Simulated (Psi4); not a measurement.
**B3LYP/6-31G(d) (Cartesian functions) run of CS (carbon monosulfide)**

Aim: the vertical ionisation energy of CS (carbon monosulfide) at B3LYP/6-31G* (Cartesian functions), from 2 runs. 

Program for the calculation: Psi4 1.11.

16 further runs of the same task are left out: 16 that didn't finish.

**The experiment to reproduce.**

From NIST CCCBDB, for the gas: dipole moment 1.98 D.

The results are compared with them further down.

## (1) The system as given

CS has 2 atoms, charge 0, and is taken as a singlet. SMILES: `[C-]#[S+]`. The bond length is the measured one.

Bond lengths: C1–S2 1.535 Å.

## (2) Energy and gradient at B3LYP/6-31G(d) (Cartesian functions)

cs.in reads:

```
memory 1.6 GB

molecule m {
  0 1
  C      0.00000000     0.00000000     0.00000000
  S      0.00000000     0.00000000     2.90061811
  units au
  symmetry c1
}

set basis 6-31G*
set puream false
set e_convergence 1e-09
set d_convergence 1e-08
set scf_type pk
set dft_radial_points 99
set dft_spherical_points 590

gradient("b3lyp")
```

On the command line:

```bash
$ psi4 cs.in cs.out -n 1
```

cs.out, cut to the lines that bear on the results:

```text
[...]
  Running in c1 symmetry.
[...]
  Nuclear repulsion =   33.096394064780903
[...]
  Multiplicity = 1
[...]
  Nalpha       = 11
  Nbeta        = 11
[...]
    Number of basis functions: 34
[...]
   @RKS iter   1:  -436.12226999185708   -2.58711e-01   1.12086e-02 ADIIS/DIIS
[...]
   @RKS iter   9:  -436.20913993531809   -1.59162e-12   9.73846e-09 DIIS
[...]
    Orbital Energies [Eh]
    ---------------------
    Doubly Occupied:
       1A    -88.925408     2A    -10.283342     3A     -7.993176
       4A     -5.953269     5A     -5.953005     6A     -5.953005
       7A     -0.840100     8A     -0.521140     9A     -0.355334
      10A     -0.355334    11A     -0.308636
[...]
  @RKS Final Energy:  -436.20913993531809
   => Energetics <=
    Nuclear Repulsion Energy =             33.0963940647809025
    One-Electron Energy =                -665.9262930716072333
    Two-Electron Energy =                 221.5932057015680812
    DFT Exchange-Correlation Energy =     -24.9724466300599062
    Empirical Dispersion Energy =           0.0000000000000000
    VV10 Nonlocal Energy =                  0.0000000000000000
    Total Energy =                       -436.2091399353180918
[...]
 Multipole Moments:
 ------------------------------------------------------------------------------------
     Multipole            Electronic (a.u.)      Nuclear  (a.u.)        Total (a.u.)
 ------------------------------------------------------------------------------------
 L = 1.  Multiply by 2.5417464519 to convert [e a0] to [Debye]
 Dipole X            :         -0.0000000            0.0000000           -0.0000000
 Dipole Y            :          0.0000000            0.0000000            0.0000000
 Dipole Z            :          0.6071606            0.0110540            0.6182146
 Magnitude           :                                                    0.6182146
[...]
  -Total Gradient:
     Atom            X                  Y                   Z
    ------   -----------------  -----------------  -----------------
       1       -0.000000000000     0.000000000000     0.013640807386
       2        0.000000000000     0.000000000000    -0.013640287212
[...]
```

It took 1.9 s on 1 thread of AMD EPYC 9R45 (Zen 5), shared host; peak memory 0.31 GiB.

## (3) The doublet cation, same level

calc.inp reads:

```
memory 1.6 GB

molecule m {
  1 2
  C
  S 1 1.534941
  symmetry c1
  no_reorient
  no_com
}

set {
  basis                6-31G*
  reference            uks
  puream               false
  e_convergence        1e-09
  d_convergence        1e-08
  scf_type             pk
  dft_radial_points    99
  dft_spherical_points 590
  maxiter              100
}

result, w = gradient('b3lyp', return_wfn=True)
oeprop(w, 'MULLIKEN_CHARGES', 'WIBERG_LOWDIN_INDICES', 'MAYER_INDICES')
```

On the command line:

```bash
$ psi4 -i calc.inp -o calc.out -n 1
```

calc.out, cut to the lines that bear on the results:

```text
[...]
  Running in c1 symmetry.
[...]
  Nuclear repulsion =   33.096394079199136
[...]
  Multiplicity = 2
[...]
  Nalpha       = 11
  Nbeta        = 10
[...]
    Number of basis functions: 34
[...]
   @UKS iter   1:  -435.77552723234737    8.80314e-02   4.07658e-03 ADIIS/DIIS
[...]
   @UKS iter  12:  -435.78974431016570   -4.54747e-12   6.01020e-09 DIIS
[...]
   @S^2 Observed:                7.974680724E-01
[...]
  @UKS Final Energy:  -435.78974431016570
   => Energetics <=
    Nuclear Repulsion Energy =             33.0963940791991362
    One-Electron Energy =                -658.3334403325711719
    Two-Electron Energy =                 214.1391893811453713
    DFT Exchange-Correlation Energy =     -24.6918874379390587
    Empirical Dispersion Energy =           0.0000000000000000
    VV10 Nonlocal Energy =                  0.0000000000000000
    Total Energy =                       -435.7897443101657018
[...]
 Multipole Moments:
 ------------------------------------------------------------------------------------
     Multipole            Electronic (a.u.)      Nuclear  (a.u.)        Total (a.u.)
 ------------------------------------------------------------------------------------
 L = 1.  Multiply by 2.5417464519 to convert [e a0] to [Debye]
 Dipole X            :          0.0000000            0.0000000            0.0000000
 Dipole Y            :          0.0000000            0.0000000            0.0000000
 Dipole Z            :         -0.3041939            0.0110540           -0.2931399
 Magnitude           :                                                    0.2931399
[...]
  -Total Gradient:
     Atom            X                  Y                   Z
    ------   -----------------  -----------------  -----------------
       1       -0.000000000000    -0.000000000000    -0.039642375017
       2       -0.000000000000     0.000000000000     0.039643049062
[...]
  Mulliken Charges: (a.u.)
   Center  Symbol    Alpha    Beta     Spin     Total
       1     C     3.42104  2.28942  1.13162  0.28954
       2     S     7.57896  7.71058 -0.13162  0.71046
   Total alpha = 11.00000, Total beta = 10.00000, Total charge =  1.00000
  Mayer Bond Indices:
  Total Bond Index:
  Irrep: 1 Size: 2 x 2
                 1                   2
[...]
```

Wall time 2.8 s (1 thread of AMD EPYC 9R45 (Zen 5), shared host); peak memory 0.31 GiB.

## (4) Outcome

Level: B3LYP/6-31G* (Cartesian functions).

| quantity | value |
| --- | --- |
| singlet CS: total energy | -436.20914 Eh |
| singlet CS: dipole moment | 1.57 D |
| singlet CS: HOMO energy | -8.40 eV |
| singlet CS: LUMO energy | -2.19 eV |
| singlet CS: HOMO–LUMO gap | 6.21 eV |
| singlet CS: largest force on an atom | 0.701 eV/Å |
| doublet cation: total energy | -435.78974 Eh |
| doublet cation: HOMO energy (highest over α and β) | -18.00 eV |
| doublet cation: LUMO energy (lowest over α and β) | -14.22 eV |
| doublet cation: ⟨S²⟩ | 0.797 |
| doublet cation: largest force on an atom | 2.039 eV/Å |
| vertical ionisation energy (to the doublet cation) | 11.412 eV |

**Reading.** Removing an electron at fixed nuclei costs 11.41 eV (263 kcal/mol). The largest force (singlet CS) is 0.70 eV/Å: the shape isn't a stationary point for this species at this level. −ε(HOMO) before ionisation, 8.40 eV, is 3.01 eV below this ionisation energy. At B3LYP/6-31G*: Experiment gives 1.98 D for the dipole moment (NIST CCCBDB), so the computed value is 0.41 D (21 %) too low.
